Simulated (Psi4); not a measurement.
**C2H4O (oxirane): B3LYP/6-31G(d) (Cartesian functions)**

What is the vertical electron affinity of C2H4O (oxirane) at B3LYP/6-31G* (Cartesian functions)? 

The calculation is run with Psi4 1.11.

1 further run of the same task is left out (set aside as unsound or not needed). Runs told in other sessions of the task aren't counted.

**Measured values to compare with.**

NIST CCCBDB quotes, for the gas: dipole moment 1.89 D.

The results are compared with them further down.

## 1. The molecule

C2H4O has 7 atoms, charge 0, and is taken as a singlet. As SMILES, `C1CO1`. The shape is that of a PBE0-D4/def2-TZVP optimisation.

Bond lengths: C1–C2 1.458 Å, C1–O3 1.416 Å, C2–O3 1.416 Å, C1–H4 1.087 Å, C1–H5 1.087 Å, C2–H6 1.087 Å, C2–H7 1.087 Å. Some angles: C1–C2–O3 59.0°, C2–C1–O3 59.0°, C1–O3–C2 62.0°, C1–C2–H6 119.5°, C1–C2–H7 119.5°, O3–C2–H6 115.3°, O3–C2–H7 115.3°, C2–C1–H4 119.5°, C2–C1–H5 119.5°, O3–C1–H4 115.3°.

## 2. The energy at B3LYP/6-31G(d) (Cartesian functions)

The input, c2h4o.in:

```
memory 1600 mb

molecule {
  0 1
  C
  C 1 1.457967
  O 2 1.415509 1 59.00454
  H 1 1.086983 3 115.33863 2 -110.54524
  H 1 1.087037 4 115.62793 3 138.79592
  H 2 1.087055 3 115.34416 1 -110.54408
  H 2 1.087032 6 115.62227 3 138.79474
  symmetry c1
}

set basis 6-31G*
set reference rks
set puream false
set e_convergence 1e-09
set d_convergence 1e-08
set scf_type pk
set dft_radial_points 99
set dft_spherical_points 590

result, w = energy('b3lyp', return_wfn=True)
oeprop(w, 'LOWDIN_CHARGES', 'DIPOLE', 'MAYER_INDICES')
print_variables()
```

Started as:

```sh
$ psi4 c2h4o.in c2h4o.out -n 1
```

c2h4o.out, shortened:

```text
[...]
  Running in c1 symmetry.
[...]
  Nuclear repulsion =   75.707401054971911
[...]
  Multiplicity = 1
[...]
  Nalpha       = 12
  Nbeta        = 12
[...]
    Number of basis functions: 53
[...]
   @RKS iter   1:  -153.64694725724817   -1.69507e-01   9.94462e-03 ADIIS/DIIS
[...]
   @RKS iter   9:  -153.78589910020807   -5.59908e-12   6.89500e-09 DIIS
[...]
    Orbital Energies [Eh]
    ---------------------
    Doubly Occupied:
       1A    -19.156448     2A    -10.237553     3A    -10.237206
       4A     -1.078724     5A     -0.673819     6A     -0.634238
       7A     -0.514150     8A     -0.482251     9A     -0.395959
      10A     -0.386390    11A     -0.312380    12A     -0.267357
[...]
  @RKS Final Energy:  -153.78589910020807
   => Energetics <=
    Nuclear Repulsion Energy =             75.7074010549719105
    One-Electron Energy =                -358.0681809934691273
    Two-Electron Energy =                 145.5054377145428930
    DFT Exchange-Correlation Energy =     -16.9305568762537355
    Empirical Dispersion Energy =           0.0000000000000000
    VV10 Nonlocal Energy =                  0.0000000000000000
    Total Energy =                       -153.7858991002080700
[...]
 Multipole Moments:
 ------------------------------------------------------------------------------------
     Multipole            Electronic (a.u.)      Nuclear  (a.u.)        Total (a.u.)
 ------------------------------------------------------------------------------------
 L = 1.  Multiply by 2.5417464519 to convert [e a0] to [Debye]
 Dipole X            :         -0.0000609            0.0000445           -0.0000164
 Dipole Y            :         -1.6540920            2.4029817            0.7488897
 Dipole Z            :         -0.0000666            0.0000233           -0.0000433
 Magnitude           :                                                    0.7488897
[...]
```

Run time: 14 s. Hardware: 1 thread of Intel Xeon Platinum 8259CL at 2.50GHz (Skylake/Cascade Lake), shared host; peak memory 0.82 GiB.

## 3. The doublet anion at the same level

The input, job.py:

```python
import psi4

psi4.set_memory('1600 MB')
psi4.set_num_threads(1)
psi4.core.set_output_file('c2h4o.out', False)

geom = psi4.geometry("""
-1 2
C     -0.604500    -0.272900    -0.303700
C      0.650000     0.164200     0.297000
O     -0.339900     1.100600    -0.086300
H     -0.619200    -0.584700    -1.344900
H     -1.378400    -0.703100     0.326900
H      0.797000     0.054800     1.368500
H      1.556200     0.173200    -0.303300
symmetry c1
no_reorient
no_com
""")

psi4.set_options({
    'reference': 'uks',
    'puream': False,
    'e_convergence': 1e-09,
    'd_convergence': 1e-08,
    'scf_type': 'pk',
    'dft_radial_points': 99,
    'dft_spherical_points': 590,
    'maxiter': 100,
})

e, wfn = psi4.energy('b3lyp/6-31G*', molecule=geom, return_wfn=True)
psi4.oeprop(wfn, 'WIBERG_LOWDIN_INDICES', 'MULLIKEN_CHARGES', 'MAYER_INDICES')
print('E =', round(e, 9))
```

Started as:

```sh
$ python job.py
```

c2h4o.out, shortened:

```text
[...]
  Running in c1 symmetry.
[...]
  Nuclear repulsion =   75.707398097894199
[...]
  Multiplicity = 2
[...]
  Nalpha       = 13
  Nbeta        = 12
[...]
    Number of basis functions: 53
[...]
   @UKS iter   1:  -153.21475242823027    2.62688e-01   1.55700e-02 ADIIS/DIIS
[...]
   @UKS iter  15:  -153.60107565840261   -1.87583e-12   7.65971e-09 DIIS
[...]
   @S^2 Observed:                7.516823290E-01
[...]
  @UKS Final Energy:  -153.60107565840261
   => Energetics <=
    Nuclear Repulsion Energy =             75.7073980978941989
    One-Electron Energy =                -363.5874759334469672
    Two-Electron Energy =                 151.4202155008698583
    DFT Exchange-Correlation Energy =     -17.1412133237197075
    Empirical Dispersion Energy =           0.0000000000000000
    VV10 Nonlocal Energy =                  0.0000000000000000
    Total Energy =                       -153.6010756584026069
  UHF NO Occupations:
  HONO-2 :   11  A 1.9997858
  HONO-1 :   12  A 1.9996217
[...]
 Multipole Moments:
 ------------------------------------------------------------------------------------
     Multipole            Electronic (a.u.)      Nuclear  (a.u.)        Total (a.u.)
 ------------------------------------------------------------------------------------
 L = 1.  Multiply by 2.5417464519 to convert [e a0] to [Debye]
 Dipole X            :          4.0255685           -3.9506614            0.0749071
 Dipole Y            :        -13.6765038           13.4034495           -0.2730544
 Dipole Z            :          1.3244044           -1.2914388            0.0329656
 Magnitude           :                                                    0.2850552
[...]
  Mulliken Charges: (a.u.)
   Center  Symbol    Alpha    Beta     Spin     Total
       1     C     2.96481  2.98854 -0.02372  0.04665
       2     C     2.96477  2.98852 -0.02376  0.04671
       3     O     4.23737  4.25367 -0.01630 -0.49104
       4     H     0.70819  0.44232  0.26587 -0.15052
       5     H     0.70828  0.44231  0.26597 -0.15059
       6     H     0.70832  0.44231  0.26601 -0.15063
       7     H     0.70826  0.44232  0.26593 -0.15058
   Total alpha = 13.00000, Total beta = 12.00000, Total charge = -1.00000
  Mayer Bond Indices:
[...]
```

Standard output:

```text
E = -153.601075658
```

It took 34 s on 1 thread of Intel Xeon Platinum 8259CL at 2.50GHz (Skylake/Cascade Lake), shared host; peak memory 0.82 GiB.

## 4. Outcome

At B3LYP/6-31G* (Cartesian functions):

| quantity | value |
| --- | --- |
| singlet C2H4O: total energy | -153.78590 Eh |
| singlet C2H4O: dipole moment | 1.90 D |
| singlet C2H4O: HOMO energy | -7.28 eV |
| singlet C2H4O: LUMO energy | 2.89 eV |
| singlet C2H4O: HOMO–LUMO gap | 10.17 eV |
| doublet anion: total energy | -153.60108 Eh |
| doublet anion: HOMO energy (highest over α and β) | 7.20 eV |
| doublet anion: LUMO energy (lowest over α and β) | 9.09 eV |
| doublet anion: ⟨S²⟩ | 0.752 |
| vertical electron affinity (to the doublet anion) | -5.029 eV |

**Reading.** The anion lies 5.03 eV (485 kJ/mol) above the neutral: the electron isn't bound at this level, and such a value depends on the basis. Without diffuse functions anions come out too high. At B3LYP/6-31G*: The measured dipole moment is 1.89 D (NIST CCCBDB); the computed value is 0.01 D (0.7 %) too high. Mulliken charges (doublet anion) run from -0.49 on O3 to +0.05 on C2. The HOMO (doublet anion) lies at positive energy, 7.20 eV, from the functional's self-interaction, a short basis or an electron that isn't bound; only total energies against the neutral tell.
